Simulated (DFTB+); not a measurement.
DFTB+ input (SCC-DFTB): The folder sk holds the Slater-Koster set scc that CP2K ships.

```
Geometry = xyzFormat {
11

C      0.00665950     1.54479392     0.01509290
C      1.17493834     0.74565165     0.01275948
C      1.19231559    -0.65251117    -0.00079146
C     -0.00587912    -1.36377009    -0.01332427
C     -1.19789656    -0.64209902    -0.01185711
C     -1.16846543     0.75585990     0.00191054
H      2.15387681     1.23679856     0.02212182
H      2.13917154    -1.19434108    -0.00165057
H     -0.01056120    -2.44986618    -0.02393561
H     -2.14938844    -1.17565942    -0.02150474
H     -2.14313261     1.25551703     0.00222853
}
Hamiltonian = DFTB {
  SCC = Yes
  SCCTolerance = 1e-8
  MaxSCCIterations = 300
  Charge = -1
  SlaterKosterFiles = Type2FileNames {
    Prefix = "sk/"
    Separator = ""
    Suffix = ".spl"
    LowerCaseTypeName = Yes
  }
  MaxAngularMomentum {
    C = "p"
    H = "s"
  }
  Filling = Fermi { Temperature [K] = 0 }
}
ParserOptions { ParserVersion = 14 }
```

Output:

```
|===============================================================================
|
|  DFTB+ development version
|
|  Copyright (C) 2006 - 2025  DFTB+ developers group
|
|===============================================================================
|
|  When publishing results obtained with DFTB+, please cite the following
|  reference:
|
|    Recent Developments in DFTB+, a Software Package for Efficient Atomistic
|    Quantum Mechanical Simulations, J. Phys. Chem. A 129, 5373−5390 (2025).
|    [https://doi.org/10.1021/acs.jpca.5c01146]
|
|  You should also cite additional publications crediting the parametrization
|  data you use. Please consult the documentation of the SK-files for the
|  references.
|
|===============================================================================

Reading input file 'dftb_in.hsd'
Parser version: 14

--------------------------------------------------------------------------------
Reading SK-files:
./sk/cc.spl
./sk/ch.spl
./sk/hh.spl
Done.

Processed input in HSD format written to 'dftb_pin.hsd'

Starting initialization...
--------------------------------------------------------------------------------
WARNING!
-> Dipole printed for a charged system : origin dependent quantity
Mode:                        Static calculation
Self consistent charges:     Yes
SCC-tolerance:                 0.100000E-07
Max. scc iterations:                    300
Shell resolved Hubbard:      No
Spin polarisation:           No
Nr. of up electrons:            15.000000
Nr. of down electrons:          15.000000
Periodic boundaries:         No
Electronic solver:           Relatively robust
Mixer:                       Broyden mixer
Mixing parameter:                  0.200000
Nr. of chrg. vec. in memory:            300
Max. SCC-cycles:                        300
Electronic temperature:              0.100000E-07 H      0.272114E-06 eV
Initial charges:             Set automatically (system chrg:  -0.100E+01)
Included shells:             C:  s, p
                             H:  s
Extra options:
                             Mulliken analysis

--------------------------------------------------------------------------------

***  Geometry step: 0

 iSCC Total electronic   Diff electronic      SCC error
    1   -0.12455898E+02    0.00000000E+00    0.84891909E+00
    2   -0.12492297E+02   -0.12455898E+02    0.47173809E+00
    3   -0.12503335E+02   -0.36398732E-01    0.64968924E-01
    4   -0.12503735E+02   -0.11038588E-01    0.65591510E-02
    5   -0.12503740E+02   -0.40021031E-03    0.28325825E-02
    6   -0.12503741E+02   -0.45010411E-05    0.38808731E-03
    7   -0.12503741E+02   -0.73722553E-06    0.58070888E-04
    8   -0.12503741E+02   -0.13811981E-07    0.18604370E-04
    9   -0.12503741E+02   -0.16212631E-09    0.13422314E-05
   10   -0.12503741E+02   -0.13494983E-10    0.22420925E-06
>> Charges saved for restart in charges.bin
   11   -0.12503741E+02   -0.72830630E-13    0.21105722E-08

Total Energy:                      -12.1444560226 H         -330.4675 eV
Extrapolated to 0K:                -12.1444560226 H         -330.4675 eV
Total Mermin free energy:          -12.1444560226 H         -330.4675 eV
Force related energy:              -12.1444560226 H         -330.4675 eV

 Fermi distribution function

Calculation with static geometry

********************************************************************************
 iSCC Total electronic   Diff electronic      SCC error
   11   -0.12503741E+02   -0.72830630E-13    0.21105722E-08
********************************************************************************

 Total charge:    -1.00000000

 Atomic gross charges (e)
 Atom           Charge
    1      -0.54012300
    2      -0.02005211
    3      -0.11807074
    4      -0.12259919
    5      -0.11807074
    6      -0.02005212
    7      -0.02806335
    8      -0.00359557
    9       0.00228573
   10      -0.00359557
   11      -0.02806335

Nr. of electrons (up):     30.00000000
Atom populations (up)
 Atom       Population
    1       4.54012300
    2       4.02005211
    3       4.11807074
    4       4.12259919
    5       4.11807074
    6       4.02005212
    7       1.02806335
    8       1.00359557
    9       0.99771427
   10       1.00359557
   11       1.02806335

l-shell populations (up)
 Atom Sh.   l       Population
    1   1   0       1.45506065
    1   2   1       3.08506235
    2   1   0       1.20544729
    2   2   1       2.81460482
    3   1   0       1.20579490
    3   2   1       2.91227584
    4   1   0       1.19652380
    4   2   1       2.92607539
    5   1   0       1.20579490
    5   2   1       2.91227584
    6   1   0       1.20544729
    6   2   1       2.81460483
    7   1   0       1.02806335
    8   1   0       1.00359557
    9   1   0       0.99771427
   10   1   0       1.00359557
   11   1   0       1.02806335

Orbital populations (up)
 Atom Sh.   l   m       Population  Label
    1   1   0   0       1.45506065  s
    1   2   1  -1       1.46807993  p_y
    1   2   1   0       0.76009840  p_z
    1   2   1   1       0.85688402  p_x
    2   1   0   0       1.20544729  s
    2   2   1  -1       0.88868534  p_y
    2   2   1   0       0.99696019  p_z
    2   2   1   1       0.92895930  p_x
    3   1   0   0       1.20579490  s
    3   2   1  -1       0.94439144  p_y
    3   2   1   0       1.07368031  p_z
    3   2   1   1       0.89420409  p_x
    4   1   0   0       1.19652380  s
    4   2   1  -1       0.89101536  p_y
    4   2   1   0       1.09860852  p_z
    4   2   1   1       0.93645152  p_x
    5   1   0   0       1.20579490  s
    5   2   1  -1       0.94464576  p_y
    5   2   1   0       1.07367767  p_z
    5   2   1   1       0.89395241  p_x
    6   1   0   0       1.20544729  s
    6   2   1  -1       0.88819325  p_y
    6   2   1   0       0.99696530  p_z
    6   2   1   1       0.92944628  p_x
    7   1   0   0       1.02806335  s
    8   1   0   0       1.00359557  s
    9   1   0   0       0.99771427  s
   10   1   0   0       1.00359557  s
   11   1   0   0       1.02806335  s

Fermi level:                         0.1297345192 H            3.5303 eV
Band energy:                        -4.9731014337 H         -135.3250 eV
TS:                                  0.0000000000 H            0.0000 eV
Band free energy (E-TS):            -4.9731014337 H         -135.3250 eV
Extrapolated E(0K):                 -4.9731014337 H         -135.3250 eV
Input / Output electrons (q):     30.0000000000     30.0000000000

Energy H0:                         -12.6461349829 H         -344.1188 eV
Energy SCC:                          0.1423942424 H            3.8747 eV
Total Electronic energy:           -12.5037407405 H         -340.2441 eV
Repulsive energy:                    0.3592847179 H            9.7766 eV
Total energy:                      -12.1444560226 H         -330.4675 eV
Extrapolated to 0:                 -12.1444560226 H         -330.4675 eV
Total Mermin free energy:          -12.1444560226 H         -330.4675 eV
Force related energy:              -12.1444560226 H         -330.4675 eV

Non-constrained calculation

SCC converged

Warning: dipole moment is not defined absolutely!
Dipole moment:   -0.00498121   -1.15548327   -0.01128927 au
Dipole moment:   -0.01266098   -2.93694577   -0.02869445 Debye
```

The dipole moment of an ion depends on the origin.
